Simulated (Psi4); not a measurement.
# C4H5N ((Z)-2-Butenenitrile) at PBE/6-31G(d) (spherical functions), part 2 of 2

Psi4 1.11. Earlier steps stand in the parts before.

### Step 3. The triplet, same level

Contents of job.dat:

```
memory 2.2 GB

molecule geom {
  0 3
  C
  C 1 1.482328
  C 2 1.334918 1 125.92165
  C 3 1.421792 2 122.78213 1 0.00115
  N 4 1.152641 2 153.01274 3 179.9997
  H 1 1.09025 2 112.09218 3 -0.03237
  H 1 1.094379 6 108.75179 2 -122.20939
  H 1 1.094379 6 108.75359 7 -115.57662
  H 2 1.086628 3 117.07926 4 179.9989
  H 3 1.083915 2 121.09438 9 -0.00034
  symmetry c1
}

set reference uks
set puream true
set e_convergence 1e-09
set d_convergence 1e-08
set scf_type pk
set dft_radial_points 99
set dft_spherical_points 590
set maxiter 100

e_tot, wfn = energy("pbe/6-31G*", return_wfn=True)
oeprop(wfn, "LOWDIN_CHARGES", "MAYER_INDICES", "WIBERG_LOWDIN_INDICES")
```

On the command line:

```sh
psi4 -i job.dat -o job.out -n 1
```

job.out:

```text
Psi4 1.11 release

   => Loading Basis Set <=

    Name: 6-31G*
    Role: ORBITAL
    Keyword: BASIS

         ---------------------------------------------------------
                                   SCF
                              UKS Reference
                        1 Threads,   2098 MiB Core
         ---------------------------------------------------------

  ==> Geometry <==

    Molecular point group: c1
    Full point group: C1

    Geometry (in Angstrom), charge = 0, multiplicity = 3:

       Center              X                  Y                   Z               Mass
    ------------   -----------------  -----------------  -----------------  -----------------
         C           -0.000010436774     1.351328585374    -1.326721821903    12.000000000000
         C           -0.000010436774     1.351328585374     0.155606178097    12.000000000000
         C           -0.000010436774     0.270285272266     0.938773734823    12.000000000000
[... 6 lines of this table left out ...]
         H           -0.000041378241     0.361499012664     2.018844000977     1.007825032230

  Running in c1 symmetry.

  Rotational constants: A =      0.40483  B =      0.11738  C =      0.09254 [cm^-1]
  Rotational constants: A =  12136.53232  B =   3518.98052  C =   2774.41057 [MHz]
  Nuclear repulsion =  142.540547275758456

  Charge       = 0
  Multiplicity = 3
  Electrons    = 36
  Nalpha       = 19
  Nbeta        = 17

  ==> Algorithm <==

  SCF Algorithm Type is PK.
  DIIS enabled.
  MOM disabled.
  Fractional occupation disabled.
  Guess Type is SAD.
  Energy threshold   = 1.00e-09
  Density threshold  = 1.00e-08
  Integral threshold = 1.00e-12

  ==> Primary Basis <==

  Basis Set: 6-31G*
    Blend: 6-31G*
    Number of shells: 40
    Number of basis functions: 80
    Number of Cartesian functions: 85
    Spherical Harmonics?: true
    Max angular momentum: 2

  ==> DFT Potential <==

   => LibXC <=

    Version 7.1.2

   => Composite Functional: PBE <=

    PBE GGA Exchange-Correlation Functional

    Deriv               =              1
    GGA                 =           TRUE
    Meta                =          FALSE

    Exchange Hybrid     =          FALSE
    MP2 Hybrid          =          FALSE

   => Exchange Functionals <=

    1.0000     XC_GGA_X_PBE

   => Correlation Functionals <=

    1.0000     XC_GGA_C_PBE

   => LibXC Density Thresholds  <==

    XC_GGA_C_PBE:  1.00E-12
    XC_GGA_X_PBE:  1.00E-15

   => Molecular Quadrature <=

    Radial Scheme          =       TREUTLER
    Pruning Scheme         =           NONE
    Nuclear Scheme         =       TREUTLER

    Blocking Scheme        =         OCTREE
    BS radius alpha        =              1
    Pruning alpha          =              1
    Radial Points          =             99
    Spherical Points       =            590
    Total Points           =         545686
    Total Blocks           =           3865
    Max Points             =            256
    Max Functions          =             79
    Weights Tolerance      =       1.00E-15

  ==> Integral Setup <==

  Using in-core PK algorithm.
   Calculation information:
      Number of atoms:                  10
      Number of AO shells:              40
      Number of primitives:             95
      Number of atomic orbitals:        85
      Number of basis functions:        80

      Integral cutoff                 1.00e-12
      Number of threads:                 1

  Performing in-core PK
  Using 10500840 doubles for integral storage.
  We computed 312719 shell quartets total.
  Whereas there are 336610 unique shell quartets.

  ==> DiskJK: Disk-Based J/K Matrices <==

    J tasked:                  Yes
    K tasked:                   No
    wK tasked:                  No
    Memory [MiB]:              504
    Schwarz Cutoff:          1E-12

  Cached 100.0% of DFT collocation blocks in 1.044 [GiB].

  Minimum eigenvalue in the overlap matrix is 1.5247111879E-03.
  Reciprocal condition number of the overlap matrix is 3.0445471678E-04.
    Using symmetric orthogonalization.

  ==> Pre-Iterations <==

  SCF Guess: Superposition of Atomic Densities via on-the-fly atomic UHF (no occupation information).

   -------------------------
    Irrep   Nso     Nmo
   -------------------------
     A         80      80
   -------------------------
    Total      80      80
   -------------------------

  ==> Iterations <==

                        Total Energy        Delta E     RMS |[F,P]|

   @UKS iter SAD:  -209.24511039254418   -2.09245e+02   0.00000e+00
   @UKS iter   1:  -209.34236053837253   -9.72501e-02   1.04180e-02 ADIIS/DIIS
   @UKS iter   2:  -208.97186143928599    3.70499e-01   1.43936e-02 ADIIS/DIIS
   @UKS iter   3:  -209.56261359017262   -5.90752e-01   7.02053e-03 ADIIS/DIIS
   @UKS iter   4:  -209.71855851703944   -1.55945e-01   1.83551e-03 ADIIS/DIIS
   @UKS iter   5:  -209.72734601471132   -8.78750e-03   8.99028e-04 ADIIS/DIIS
   @UKS iter   6:  -209.73028759171373   -2.94158e-03   3.47643e-04 ADIIS/DIIS
   @UKS iter   7:  -209.73075854809039   -4.70956e-04   7.58227e-05 DIIS
   @UKS iter   8:  -209.73078003659739   -2.14885e-05   2.49824e-05 DIIS
   @UKS iter   9:  -209.73078344985575   -3.41326e-06   1.02875e-05 DIIS
   @UKS iter  10:  -209.73078389733311   -4.47477e-07   4.37298e-06 DIIS
   @UKS iter  11:  -209.73078398508014   -8.77470e-08   1.12989e-06 DIIS
   @UKS iter  12:  -209.73078399216945   -7.08931e-09   2.96381e-07 DIIS
   @UKS iter  13:  -209.73078399273714   -5.67695e-10   8.20230e-08 DIIS
   @UKS iter  14:  -209.73078399277810   -4.09557e-11   3.88240e-08 DIIS
   @UKS iter  15:  -209.73078399278410   -5.99698e-12   2.03246e-08 DIIS
   @UKS iter  16:  -209.73078399278515   -1.05160e-12   1.47640e-08 DIIS
   @UKS iter  17:  -209.73078399278577   -6.25278e-13   4.09362e-09 DIIS
  Energy and wave function converged.

  ==> Post-Iterations <==

   Electrons on quadrature grid:
      Nalpha   =   18.9999978599 ; deviation = -2.140e-06
      Nbeta    =   16.9999979336 ; deviation = -2.066e-06
      Ntotal   =   35.9999957935 ; deviation = -4.207e-06

   @Spin Contamination Metric:   7.808033303E-03
   @S^2 Expected:                2.000000000E+00
   @S^2 Observed:                2.007808033E+00
   @S   Expected:                1.000000000E+00
   @S   Observed:                1.000000000E+00

    Orbital Energies [Eh]
    ---------------------

    Alpha Occupied:

       1A    -14.002712     2A     -9.947437     3A     -9.929258
       4A     -9.913133     5A     -9.897943     6A     -0.839428
       7A     -0.769449     8A     -0.663232     9A     -0.567456
      10A     -0.471340    11A     -0.435160    12A     -0.395612
      13A     -0.357024    14A     -0.346717    15A     -0.340287
      16A     -0.309250    17A     -0.299615    18A     -0.273589
      19A     -0.100968

    Alpha Virtual:

      20A     -0.004196    21A      0.061291    22A      0.079701
      23A      0.097137    24A      0.115272    25A      0.134013
      26A      0.143363    27A      0.149947    28A      0.257389
[... 16 lines of this table left out ...]
      77A      2.715321    78A      2.739025    79A      2.975828
      80A      3.274558

    Beta Occupied:

       1A    -13.994539     2A     -9.938341     3A     -9.929605
       4A     -9.900589     5A     -9.898502     6A     -0.824007
       7A     -0.742066     8A     -0.652440     9A     -0.549658
      10A     -0.461936    11A     -0.425100    12A     -0.376105
      13A     -0.350407    14A     -0.334854    15A     -0.314944
      16A     -0.297654    17A     -0.293369

    Beta Virtual:

      18A     -0.209952    19A     -0.030828    20A      0.001535
      21A      0.085778    22A      0.098057    23A      0.100930
      24A      0.125001    25A      0.146611    26A      0.153155
[... 17 lines of this table left out ...]
      78A      2.750267    79A      2.983721    80A      3.282863

    Final Occupation by Irrep:
              A
    DOCC [    17 ]
    SOCC [     2 ]
    NA   [    19 ]
    NB   [    17 ]

  @UKS Final Energy:  -209.73078399278577

   => Energetics <=

    Nuclear Repulsion Energy =            142.5405472757584562
    One-Electron Energy =                -563.7963713125159302
    Two-Electron Energy =                 241.7160444508465957
    DFT Exchange-Correlation Energy =     -30.1910044068748959
    Empirical Dispersion Energy =           0.0000000000000000
    VV10 Nonlocal Energy =                  0.0000000000000000
    Total Energy =                       -209.7307839927857742

  UHF NO Occupations:
  HONO-2 :   17  A 1.9982501
  HONO-1 :   18  A 1.0000000
  HONO-0 :   19  A 1.0000000
  LUNO+0 :   20  A 0.0017499
  LUNO+1 :   21  A 0.0008928
  LUNO+2 :   22  A 0.0004414
  LUNO+3 :   23  A 0.0002237

Computation Completed

Properties will be evaluated at   0.000000,   0.000000,   0.000000 [a0]

Properties computed using the SCF density matrix

 Multipole Moments:

 ------------------------------------------------------------------------------------
     Multipole            Electronic (a.u.)      Nuclear  (a.u.)        Total (a.u.)
 ------------------------------------------------------------------------------------

 L = 1.  Multiply by 2.5417464519 to convert [e a0] to [Debye]
 Dipole X            :          0.0001213           -0.0001943           -0.0000730
 Dipole Y            :         -4.9756324            6.3737726            1.3981403
 Dipole Z            :          2.5614283           -2.3263557            0.2350726
 Magnitude           :                                                    1.4177642

 ------------------------------------------------------------------------------------

	total time  =         23 seconds =       0.38 minutes

Properties will be evaluated at   0.000000,   0.000000,   0.000000 [a0]
OEProp: No title given, name of density matrix used for the following properties is 'SCF alpha density'
  Lowdin Charges: (a.u.)
   Center  Symbol    Alpha    Beta     Spin     Total
       1     C     3.18888  3.19219 -0.00331 -0.38107
       2     C     3.49502  2.65006  0.84496 -0.14508
       3     C     3.38223  2.74328  0.63896 -0.12551
[... 6 lines of this table left out ...]
      10     H     0.40718  0.42538 -0.01821  0.16744

  Total alpha = 19.00000, Total beta = 17.00000, Total charge =  0.00000

  Mayer Bond Indices:

  Total Bond Index:
  Irrep: 1 Size: 10 x 10

                 1                   2                   3                   4                   5

    1     0.00000000000000     1.08208877354324     0.00640203898093     0.00126548433920     0.00769039659540
    2     1.08208877354324     0.00000000000000     1.02164211566847     0.09427174361845     0.04960044812080
    3     0.00640203898093     1.02164211566847     0.00000000000000     1.35433878635964     0.15919365846440
[... 6 lines of this table left out ...]
   10     0.01303360344886    -0.00919597784700     0.89759038723785    -0.00422327988720     0.01633735121230

                 6                   7                   8                   9                  10

    1     0.92404446873942     0.90751125659460     0.90756111039257    -0.01119654760545     0.01303360344886
    2    -0.00630475297706     0.01450028880085     0.01447983537730     0.91880026979176    -0.00919597784700
    3    -0.00049577084835     0.00274773589383     0.00274994866255    -0.00552584857027     0.89759038723785
[... 6 lines of this table left out ...]
   10     0.00022763323183     0.00110879622314     0.00111061164188     0.00244591904298     0.00000000000000

  Alpha Contribution:
  Irrep: 1 Size: 10 x 10

                 1                   2                   3                   4                   5

    1     0.00000000000000     0.51738118727110    -0.00144497657973     0.00038967416522     0.00243389779458
    2     0.51738118727110     0.00000000000000     0.48948035647988     0.04856516771909     0.02934987450332
    3    -0.00144497657973     0.48948035647988     0.00000000000000     0.69606762896137     0.06572639802076
[... 6 lines of this table left out ...]
   10     0.00655806542693    -0.00496740808111     0.44394316783749    -0.00275708319763     0.00797445506124

                 6                   7                   8                   9                  10

    1     0.46245080675591     0.47104229998774     0.47104599209722    -0.00514023077155     0.00655806542693
    2    -0.00323940536666    -0.00415354492791    -0.00414798420754     0.45350118981102    -0.00496740808111
    3    -0.00034854104958     0.00120320451700     0.00120496374200    -0.00412205876485     0.44394316783749
[... 6 lines of this table left out ...]
   10     0.00012757719105     0.00057052114763     0.00057141024562     0.00115596841370     0.00000000000000

  Beta Contribution:
  Irrep: 1 Size: 10 x 10

                 1                   2                   3                   4                   5

    1     0.00000000000000     0.56470758627214     0.00784701556067     0.00087581017398     0.00525649880082
    2     0.56470758627214     0.00000000000000     0.53216175918859     0.04570657589936     0.02025057361748
    3     0.00784701556067     0.53216175918859     0.00000000000000     0.65827115739826     0.09346726044364
[... 6 lines of this table left out ...]
   10     0.00647553802193    -0.00422856976588     0.45364721940036    -0.00146619668957     0.00836289615106

                 6                   7                   8                   9                  10

    1     0.46159366198350     0.43646895660687     0.43651511829534    -0.00605631683389     0.00647553802193
    2    -0.00306534761040     0.01865383372876     0.01862781958483     0.46529907998074    -0.00422856976588
    3    -0.00014722979876     0.00154453137683     0.00154498492055    -0.00140378980542     0.45364721940036
[... 6 lines of this table left out ...]
   10     0.00010005604079     0.00053827507551     0.00053920139625     0.00128995062928     0.00000000000000

  Atomic Valences:

 #  #
 Irrep: 1
      1:    3.838400585028777
      2:    3.179882744096810
      3:    3.438643051849060
      4:    4.092741225173385
      5:    2.863640654942948
      6:    0.930978161166593
      7:    0.913639489927071
      8:    0.913665099691218
      9:    0.931673992239175
     10:    0.918435044304644

  Wiberg Bond Indices using Orthogonal Lowdin Orbitals:

  Total Bond Index:
  Irrep: 1 Size: 10 x 10

                 1                   2                   3                   4                   5

    1     0.00000000000000     1.19187102353826     0.06621837066135     0.01678062478032     0.01125907263069
    2     1.19187102353826     0.00000000000000     1.20800193161889     0.15187231789233     0.06501600229206
    3     0.06621837066135     1.20800193161889     0.00000000000000     1.41337135958299     0.29839691447988
[... 6 lines of this table left out ...]
   10     0.01547648888137     0.03787494914829     0.87158284075776     0.03671667156877     0.02153033588444

                 6                   7                   8                   9                  10

    1     0.92925671828474     0.90564591717953     0.90569406437132     0.02403900924112     0.01547648888137
    2     0.02406937274079     0.05418260056969     0.05414642891274     0.89198071201258     0.03787494914829
    3     0.00592942178847     0.00495036967575     0.00495548017788     0.04139668629809     0.87158284075776
[... 6 lines of this table left out ...]
   10     0.00067802450246     0.00019607458486     0.00019660405780     0.00460350604701     0.00000000000000

  Alpha Contribution:
  Irrep: 1 Size: 10 x 10

                 1                   2                   3                   4                   5

    1     0.00000000000000     0.58278927493978     0.03134681890577     0.00802321825330     0.00423215709094
    2     0.58278927493978     0.00000000000000     0.64101596789983     0.08680617196233     0.03749242732389
    3     0.03134681890577     0.64101596789983     0.00000000000000     0.73896333602819     0.13842719626928
[... 6 lines of this table left out ...]
   10     0.00787341532797     0.01880925734452     0.43296720298305     0.01838396212133     0.01047640074554

                 6                   7                   8                   9                  10

    1     0.46467137232924     0.46889000257073     0.46889336745366     0.01188143841122     0.00787341532797
    2     0.01210680303147     0.02065479060727     0.02064513023168     0.44292666758186     0.01880925734452
    3     0.00294271697319     0.00245986343688     0.00246279750272     0.02047423412488     0.43296720298305
[... 6 lines of this table left out ...]
   10     0.00034595902986     0.00010707606078     0.00010733832043     0.00220243127412     0.00000000000000

  Beta Contribution:
  Irrep: 1 Size: 10 x 10

                 1                   2                   3                   4                   5

    1     0.00000000000000     0.60908174859847     0.03487155175558     0.00875740652702     0.00702691553975
    2     0.60908174859847     0.00000000000000     0.56698596371906     0.06506614593000     0.02752357496816
    3     0.03487155175558     0.56698596371906     0.00000000000000     0.67440802355480     0.15996971821060
[... 6 lines of this table left out ...]
   10     0.00760307355340     0.01906569180376     0.43861563777471     0.01833270944744     0.01105393513890

                 6                   7                   8                   9                  10

    1     0.46458534595551     0.43675591460880     0.43680069691766     0.01215757082990     0.00760307355340
    2     0.01196256970932     0.03352780996242     0.03350129868107     0.44905404443072     0.01906569180376
    3     0.00298670481529     0.00249050623887     0.00249268267516     0.02092245217321     0.43861563777471
[... 6 lines of this table left out ...]
   10     0.00033206547260     0.00008899852408     0.00008926573737     0.00240107477288     0.00000000000000

  Atomic Valences:

 #  #
 Irrep: 1
      1:    4.066241289568703
      2:    3.679015338725615
      3:    3.914803375041083
      4:    4.522719404813981
      5:    3.282926334803750
      6:    1.000287452029713
      7:    0.991515591157624
      8:    0.991526331877962
      9:    0.996534513340170
     10:    0.988855495432755

    Psi4 run time: 0:00:23.04
```

Wall time 24 s (1 thread of AMD EPYC 9R45 (Zen 5), shared host); peak memory 1.4 GiB.

### Step 4. Outcome

The summary covers parts 1 to 2.

Level: PBE/6-31G* (spherical functions).

| quantity | value |
| --- | --- |
| singlet: total energy | -209.87085 Eh |
| singlet: dipole moment | 4.03 D |
| singlet: HOMO energy | -6.54 eV |
| singlet: LUMO energy | -1.92 eV |
| singlet: HOMO–LUMO gap | 4.62 eV |
| triplet: total energy | -209.73078 Eh |
| triplet: dipole moment | 3.60 D |
| triplet: HOMO energy (highest over α and β) | -2.75 eV |
| triplet: ⟨S²⟩ | 2.008 |
| vertical energy of the triplet above the singlet | 3.811 eV |

What this shows: At this shape the triplet lies 3.81 eV (368 kJ/mol) above the singlet. At PBE/6-31G*: The measured dipole moment is 4.08 D (NIST CCCBDB); the computed value is 0.05 D (1.2 %) too low.
